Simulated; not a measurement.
According to plane-wave PAW r²SCAN, CeO₂ in the fluorite structure (Fm-3m) relaxes to a = 5.437 Å. Ce has 8 nearest neighbours from 2.35 Å (cubic); O has 4 nearest neighbours from 2.35 Å (tetrahedral). Against the elements it lies at -3.69 eV/atom, with no fitted shifts.

The Kohn–Sham gap is 2.20 eV (indirect). The valence maximum lies on the K–Γ line, 29 % of the way from K and the conduction minimum at L (4 equivalent valleys). Gap from r²SCAN with spin–orbit coupling: 2.12 eV. The electron mass is 1.4, 11, 11 mₑ (principal values). The hole mass is 1.1, 1.4, 2.0 mₑ (principal values). The magnetic state found is non-magnetic (starting moments vanished).

An equation-of-state fit gives a bulk modulus of 191 GPa. The relaxed-ion elastic constants in GPa are C11 = 364, C12 = 106, C44 = 55.2. The elastic constants imply a Debye temperature near 466 K. Perturbation theory gives ε∞ = 6.94. Letting the ions move raises it to ε0 = 28.5. Born charges are Ce +5.73, O -2.86 e. The phonon dispersion is stable (no imaginary branch). Without the LO–TO term the highest mode at Γ lies at 436 cm⁻¹. Bader charges are Ce +2.40, O -1.20 e.

Measured, for comparison: a (Å) 5.391 [0 K or low temperature; 0 K; as given in arXiv:2411.06536] against 5.437; B₀ (GPa) 220 [room temperature; as given in High Pressure Brillouin Spectroscopy and X-ray Diffraction of Cerium Dioxide, PMC8269805] against 191; ε∞ 5.31 [temperature not stated; as given in Toward a consistent prediction of defect chemistry in CeO2 (PMC9835833)] against 6.94. The calculation is for a static lattice.

The r²SCAN relaxation began from a hypothetical brookite-type cell, whose symmetry was held, and ended in the more symmetric fluorite structure. The workflow began spin-polarised and lost its moments. The volume moved by -22 % from that brookite-type start to fluorite. The 4f shell is in the valence. No Hubbard U is applied. The references are the lowest solids computed at this level, not always the standard phases (solids in place of the gases). Scalar-relativistic: spin–orbit coupling is off unless named, which matters more the heavier the elements.

Potentials: the later of the program's two PAW sets.
